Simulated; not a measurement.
**B₂ (triplet): wB97M-V, B2PLYP over vertical spin and charge gaps, def2-QZVPP**

Aim: run B₂ (triplet) with these functionals over vertical spin and charge gaps, and hold them against the top wave-function level at the same points.

Method: def2-QZVPP, all electrons in the functionals, frozen cores in the correlation of double hybrids and RPA; program: unnamed code, Gaussian basis.

The runs, in order: wB97M-V, B2PLYP, at charge 0, triplet; charge 0, singlet; charge 0, quintet; charge 1, doublet; charge 1, quartet.

2 further runs of the same task are left out: 2 set aside as unsound or not needed.

### Step 1. The geometry

The geometry is a PBE0/def2-TZVP stationary point (not a proven minimum).

2 atoms, charge 0, spin multiplicity 3.

Atoms are counted from 1 here; the program's logs count them from 0.

Bond lengths: B1–B2 1.562 Å.

Coordinates:

```csv
atom,x (Å),y (Å),z (Å)
B1,0.0000,0.0000,0.0000
B2,0.0000,0.0000,1.5618
```

No dispersion term is added; wB97M-V holds VV10 nonlocal correlation.

The geometry shown and the zero of energy belong to the point charge 0, triplet. The yardstick, UCCSD(T), and other wave-function levels (R restricted, U unrestricted, valence and pair active spaces) come from earlier runs.

### Step 2. wB97M-V, charge 0, triplet

Contents of in.yaml:

```yaml
crystal:
  periodic: [false, false, false]
  atoms:
    - {symbol: B, position_ang: [0.000000, 0.000000, 0.000000]}
    - {symbol: B, position_ang: [0.000000, 0.000000, 1.561787]}
basis:
  gaussian: {orbitals: "def2-QZVPP.json"}
magnetization: {spin_polarized: true, initial_magnetization: 2}
hamiltonian: {xc: {name: wB97M-V}}
output: {orbitals: {seedname: orbitals}}
```

Command:

```sh
dft run in.yaml --threads 1 --pin off --events-out ev --progress --plain --max-ram 2393MiB
```

Output:

```text
Functional definition: wB97M-V
  name "wB97M-V"
  cite "Mardirossian & Head-Gordon, J. Chem. Phys. 144, 214110 (2016) doi:10.1063/1.4952647"
  cite "Becke, J. Chem. Phys. 107, 8554 (1997) doi:10.1063/1.475007"
  cite "Vydrov & Van Voorhis, J. Chem. Phys. 133, 244103 (2010) doi:10.1063/1.3521275"
  # Of w^i u^j: cxij and so on, Table III.
  parameter omega = 0.3/bohr
  parameter cx = 0.15
  parameter cx01 = 1.007
  parameter cx10 = 0.259
  parameter css00 = 0.443
  parameter css04 = -1.437
  parameter css10 = -4.535
  parameter css20 = -3.390
  parameter css43 = 4.278
  parameter cos00 = 1.000
  parameter cos10 = 1.358
  parameter cos20 = 2.924
  parameter cos21 = -8.812
  parameter cos60 = -1.390
  parameter cos61 = 9.142
  parameter b = 6.0
  parameter c = 0.01
  gx(w, u) = 1 - cx + cx01*u + cx10*w
  gss(w, u) = css00 + css04*u^4 + css10*w + css20*w^2 + css43*w^4*u^3
  gos(w, u) = cos00 + cos10*w + (cos20 + cos21*u)*w^2 + (cos60 + cos61*u)*w^6
  exchange = spin_sum(e_x_unif_sr(omega)*gx(b97_w, b97_u_x)) + cx*exact_x_sr(omega) + exact_x_lr(omega)
  correlation = spin_sum(e_c_pw_mod_same_spin*gss(b97_w, b97_u_same))
      + integral(e_c_pw_mod_opposite_spin*gos(b97_w_opposite, b97_u_opposite)) + vv10(b, c)
386 factors; their error is unknown
124 factors; integrals over basis functions are off by at most 5.3e-5 eV
mean field evaluation 1: about -1343.7427 eV, gradient 5.4e0 eV
mean field evaluation 2: about -1343.9622 eV, gradient 1.3e0 eV
mean field evaluation 4: about -1343.9876 eV, gradient 7.7e-2 eV
mean field evaluation 8: about -1343.9884 eV, gradient 1.5e-3 eV
mean field evaluation 16: about -1344.0686 eV, gradient 7.3e-1 eV
mean field evaluation 32: about -1343.9876 eV, gradient 7.5e-2 eV
mean field evaluation 64: about -1344.2004 eV, gradient 4.7e-6 eV
mean field -1344.20038330 eV, -49.3984529547 hartree, gradient 4.7e-6 eV, S^2 2.622286; 5 other end points of the search recorded, 0 dependent functions left out
reference -1344.20042188 eV, -49.3984543724 hartree; 6, 4 occupied and 108, 110 virtual orbitals, 386 factors
Total energy: -1344.20042188 eV, -49.3984543724 hartree
```

Run time: 15 s. Hardware: 1 thread of Arm Neoverse V2, shared host.

From the report: ⟨S²⟩ of the determinant 2.622 (pure triplet: 2.00). The determinant is far from a pure spin state, so its energy mixes those of several spin states (harmless only where they are near-degenerate, as at dissociation).

### Step 3. wB97M-V, charge 0, singlet

in.yaml: that of step 2 with these lines changed.

```diff
@@ -7,3 +7,3 @@
   gaussian: {orbitals: "def2-QZVPP.json"}
-magnetization: {spin_polarized: true, initial_magnetization: 2}
+magnetization: {spin_polarized: true, initial_magnetization: 0}
 hamiltonian: {xc: {name: wB97M-V}}
```

Same command.

Output:

```text
Functional definition: wB97M-V
  name "wB97M-V"
  cite "Mardirossian & Head-Gordon, J. Chem. Phys. 144, 214110 (2016) doi:10.1063/1.4952647"
  cite "Becke, J. Chem. Phys. 107, 8554 (1997) doi:10.1063/1.475007"
  cite "Vydrov & Van Voorhis, J. Chem. Phys. 133, 244103 (2010) doi:10.1063/1.3521275"
  # Of w^i u^j: cxij and so on, Table III.
  parameter omega = 0.3/bohr
  parameter cx = 0.15
  parameter cx01 = 1.007
  parameter cx10 = 0.259
  parameter css00 = 0.443
  parameter css04 = -1.437
  parameter css10 = -4.535
  parameter css20 = -3.390
  parameter css43 = 4.278
  parameter cos00 = 1.000
  parameter cos10 = 1.358
  parameter cos20 = 2.924
  parameter cos21 = -8.812
  parameter cos60 = -1.390
  parameter cos61 = 9.142
  parameter b = 6.0
  parameter c = 0.01
  gx(w, u) = 1 - cx + cx01*u + cx10*w
  gss(w, u) = css00 + css04*u^4 + css10*w + css20*w^2 + css43*w^4*u^3
  gos(w, u) = cos00 + cos10*w + (cos20 + cos21*u)*w^2 + (cos60 + cos61*u)*w^6
  exchange = spin_sum(e_x_unif_sr(omega)*gx(b97_w, b97_u_x)) + cx*exact_x_sr(omega) + exact_x_lr(omega)
  correlation = spin_sum(e_c_pw_mod_same_spin*gss(b97_w, b97_u_same))
      + integral(e_c_pw_mod_opposite_spin*gos(b97_w_opposite, b97_u_opposite)) + vv10(b, c)
386 factors; their error is unknown
124 factors; integrals over basis functions are off by at most 5.3e-5 eV
mean field evaluation 1: about -1342.8784 eV, gradient 5.1e0 eV
mean field evaluation 2: about -1343.0966 eV, gradient 1.2e0 eV
mean field evaluation 4: about -1343.1204 eV, gradient 5.8e-2 eV
mean field evaluation 8: about -1343.1172 eV, gradient 3.7e-3 eV
mean field evaluation 16: about -1343.1979 eV, gradient 6.1e-1 eV
mean field evaluation 32: about -1343.7820 eV, gradient 3.4e-3 eV
mean field evaluation 64: about -1343.3550 eV, gradient 2.5e-3 eV
mean field evaluation 96: about -1343.7099 eV, gradient 1.0e0 eV
mean field -1343.78198789 eV, -49.3830772067 hartree, gradient 2.0e-5 eV, S^2 1.664068; 12 other end points of the search recorded, 0 dependent functions left out
reference -1343.78202649 eV, -49.3830786254 hartree; 5, 5 occupied and 109, 109 virtual orbitals, 386 factors
Total energy: -1343.78202649 eV, -49.3830786254 hartree
```

Run time: 48 s. Hardware: 1 thread of Arm Neoverse V2, shared host.

From the report: ⟨S²⟩ of the determinant 1.664 (pure singlet: 0.00). The determinant is far from a pure spin state, so its energy mixes those of several spin states (harmless only where they are near-degenerate, as at dissociation).

From charge 0, triplet: +9.6 kcal/mol.

### Step 4. wB97M-V, charge 0, quintet

in.yaml: that of step 3 with these lines changed.

```diff
@@ -7,3 +7,3 @@
   gaussian: {orbitals: "def2-QZVPP.json"}
-magnetization: {spin_polarized: true, initial_magnetization: 0}
+magnetization: {spin_polarized: true, initial_magnetization: 4}
 hamiltonian: {xc: {name: wB97M-V}}
```

Same command.

Output:

```text
Functional definition: wB97M-V
  name "wB97M-V"
  cite "Mardirossian & Head-Gordon, J. Chem. Phys. 144, 214110 (2016) doi:10.1063/1.4952647"
  cite "Becke, J. Chem. Phys. 107, 8554 (1997) doi:10.1063/1.475007"
  cite "Vydrov & Van Voorhis, J. Chem. Phys. 133, 244103 (2010) doi:10.1063/1.3521275"
  # Of w^i u^j: cxij and so on, Table III.
  parameter omega = 0.3/bohr
  parameter cx = 0.15
  parameter cx01 = 1.007
  parameter cx10 = 0.259
  parameter css00 = 0.443
  parameter css04 = -1.437
  parameter css10 = -4.535
  parameter css20 = -3.390
  parameter css43 = 4.278
  parameter cos00 = 1.000
  parameter cos10 = 1.358
  parameter cos20 = 2.924
  parameter cos21 = -8.812
  parameter cos60 = -1.390
  parameter cos61 = 9.142
  parameter b = 6.0
  parameter c = 0.01
  gx(w, u) = 1 - cx + cx01*u + cx10*w
  gss(w, u) = css00 + css04*u^4 + css10*w + css20*w^2 + css43*w^4*u^3
  gos(w, u) = cos00 + cos10*w + (cos20 + cos21*u)*w^2 + (cos60 + cos61*u)*w^6
  exchange = spin_sum(e_x_unif_sr(omega)*gx(b97_w, b97_u_x)) + cx*exact_x_sr(omega) + exact_x_lr(omega)
  correlation = spin_sum(e_c_pw_mod_same_spin*gss(b97_w, b97_u_same))
      + integral(e_c_pw_mod_opposite_spin*gos(b97_w_opposite, b97_u_opposite)) + vv10(b, c)
386 factors; their error is unknown
124 factors; integrals over basis functions are off by at most 5.3e-5 eV
mean field evaluation 1: about -1343.6245 eV, gradient 1.1e1 eV
mean field evaluation 2: about -1344.2717 eV, gradient 2.7e0 eV
mean field evaluation 4: about -1344.3267 eV, gradient 1.4e-1 eV
mean field evaluation 8: about -1344.3282 eV, gradient 1.1e-2 eV
mean field -1344.32822327 eV, -49.4031509866 hartree, gradient 8.9e-5 eV, S^2 6.000399; 0 other end points of the search recorded, 0 dependent functions left out
reference -1344.32826102 eV, -49.4031523741 hartree; 7, 3 occupied and 107, 111 virtual orbitals, 386 factors
Total energy: -1344.32826102 eV, -49.4031523741 hartree
```

Run time: 2.7 s. Hardware: 1 thread of Arm Neoverse V2, shared host.

From the report: ⟨S²⟩ of the determinant 6.000 (pure quintet: 6.00).

From charge 0, triplet: -2.9 kcal/mol.

### Step 5. wB97M-V, charge 1, doublet

in.yaml: that of step 4 with these lines changed.

```diff
@@ -7,3 +7,4 @@
   gaussian: {orbitals: "def2-QZVPP.json"}
-magnetization: {spin_polarized: true, initial_magnetization: 4}
+total_charge: 1
+magnetization: {spin_polarized: true, initial_magnetization: 1}
 hamiltonian: {xc: {name: wB97M-V}}
```

Same command.

Output:

```text
Functional definition: wB97M-V
  name "wB97M-V"
  cite "Mardirossian & Head-Gordon, J. Chem. Phys. 144, 214110 (2016) doi:10.1063/1.4952647"
  cite "Becke, J. Chem. Phys. 107, 8554 (1997) doi:10.1063/1.475007"
  cite "Vydrov & Van Voorhis, J. Chem. Phys. 133, 244103 (2010) doi:10.1063/1.3521275"
  # Of w^i u^j: cxij and so on, Table III.
  parameter omega = 0.3/bohr
  parameter cx = 0.15
  parameter cx01 = 1.007
  parameter cx10 = 0.259
  parameter css00 = 0.443
  parameter css04 = -1.437
  parameter css10 = -4.535
  parameter css20 = -3.390
  parameter css43 = 4.278
  parameter cos00 = 1.000
  parameter cos10 = 1.358
  parameter cos20 = 2.924
  parameter cos21 = -8.812
  parameter cos60 = -1.390
  parameter cos61 = 9.142
  parameter b = 6.0
  parameter c = 0.01
  gx(w, u) = 1 - cx + cx01*u + cx10*w
  gss(w, u) = css00 + css04*u^4 + css10*w + css20*w^2 + css43*w^4*u^3
  gos(w, u) = cos00 + cos10*w + (cos20 + cos21*u)*w^2 + (cos60 + cos61*u)*w^6
  exchange = spin_sum(e_x_unif_sr(omega)*gx(b97_w, b97_u_x)) + cx*exact_x_sr(omega) + exact_x_lr(omega)
  correlation = spin_sum(e_c_pw_mod_same_spin*gss(b97_w, b97_u_same))
      + integral(e_c_pw_mod_opposite_spin*gos(b97_w_opposite, b97_u_opposite)) + vv10(b, c)
386 factors; their error is unknown
124 factors; integrals over basis functions are off by at most 5.3e-5 eV
mean field evaluation 1: about -1334.0056 eV, gradient 6.5e0 eV
mean field evaluation 2: about -1334.2500 eV, gradient 1.2e0 eV
mean field evaluation 4: about -1334.2715 eV, gradient 5.3e-2 eV
mean field evaluation 8: about -1334.2679 eV, gradient 1.2e-3 eV
mean field evaluation 16: about -1334.6392 eV, gradient 7.1e-2 eV
mean field evaluation 32: about -1334.2679 eV, gradient 1.0e-2 eV
mean field evaluation 64: about -1334.2716 eV, gradient 7.9e-4 eV
mean field evaluation 96: about -1334.6395 eV, gradient 4.5e-5 eV
mean field -1334.63947694 eV, -49.0470961266 hartree, gradient 4.5e-5 eV, S^2 1.476760; 9 other end points of the search recorded, 0 dependent functions left out
reference -1334.63951734 eV, -49.0470976111 hartree; 5, 4 occupied and 109, 110 virtual orbitals, 386 factors
Total energy: -1334.63951734 eV, -49.0470976111 hartree
```

Run time: 19 s. Hardware: 1 thread of Arm Neoverse V2, shared host.

From the report: ⟨S²⟩ of the determinant 1.477 (pure doublet: 0.75). The determinant is far from a pure spin state, so its energy mixes those of several spin states (harmless only where they are near-degenerate, as at dissociation).

From charge 0, triplet: +220.5 kcal/mol.

### Step 6. wB97M-V, charge 1, quartet

in.yaml: that of step 5 with these lines changed.

```diff
@@ -8,3 +8,3 @@
 total_charge: 1
-magnetization: {spin_polarized: true, initial_magnetization: 1}
+magnetization: {spin_polarized: true, initial_magnetization: 3}
 hamiltonian: {xc: {name: wB97M-V}}
```

The command is unchanged.

Output:

```text
Functional definition: wB97M-V
  name "wB97M-V"
  cite "Mardirossian & Head-Gordon, J. Chem. Phys. 144, 214110 (2016) doi:10.1063/1.4952647"
  cite "Becke, J. Chem. Phys. 107, 8554 (1997) doi:10.1063/1.475007"
  cite "Vydrov & Van Voorhis, J. Chem. Phys. 133, 244103 (2010) doi:10.1063/1.3521275"
  # Of w^i u^j: cxij and so on, Table III.
  parameter omega = 0.3/bohr
  parameter cx = 0.15
  parameter cx01 = 1.007
  parameter cx10 = 0.259
  parameter css00 = 0.443
  parameter css04 = -1.437
  parameter css10 = -4.535
  parameter css20 = -3.390
  parameter css43 = 4.278
  parameter cos00 = 1.000
  parameter cos10 = 1.358
  parameter cos20 = 2.924
  parameter cos21 = -8.812
  parameter cos60 = -1.390
  parameter cos61 = 9.142
  parameter b = 6.0
  parameter c = 0.01
  gx(w, u) = 1 - cx + cx01*u + cx10*w
  gss(w, u) = css00 + css04*u^4 + css10*w + css20*w^2 + css43*w^4*u^3
  gos(w, u) = cos00 + cos10*w + (cos20 + cos21*u)*w^2 + (cos60 + cos61*u)*w^6
  exchange = spin_sum(e_x_unif_sr(omega)*gx(b97_w, b97_u_x)) + cx*exact_x_sr(omega) + exact_x_lr(omega)
  correlation = spin_sum(e_c_pw_mod_same_spin*gss(b97_w, b97_u_same))
      + integral(e_c_pw_mod_opposite_spin*gos(b97_w_opposite, b97_u_opposite)) + vv10(b, c)
386 factors; their error is unknown
124 factors; integrals over basis functions are off by at most 5.3e-5 eV
mean field evaluation 1: about -1333.6124 eV, gradient 1.1e1 eV
mean field evaluation 2: about -1334.2050 eV, gradient 2.3e0 eV
mean field evaluation 4: about -1334.2406 eV, gradient 8.3e-2 eV
mean field evaluation 8: about -1334.2415 eV, gradient 1.8e-3 eV
mean field evaluation 16: about -1334.2836 eV, gradient 5.0e-1 eV
mean field evaluation 32: about -1333.6124 eV, gradient 1.1e1 eV
mean field -1334.56403205 eV, -49.0443235777 hartree, gradient 1.8e-6 eV, S^2 3.750653; 3 other end points of the search recorded, 0 dependent functions left out
reference -1334.56407194 eV, -49.0443250439 hartree; 6, 3 occupied and 108, 111 virtual orbitals, 386 factors
Total energy: -1334.56407194 eV, -49.0443250439 hartree
```

Run time: 11 s. Hardware: 1 thread of Arm Neoverse V2, shared host.

From the report: ⟨S²⟩ of the determinant 3.751 (pure quartet: 3.75).

From charge 0, triplet: +222.2 kcal/mol.

(Continued in part 2 of 2.)
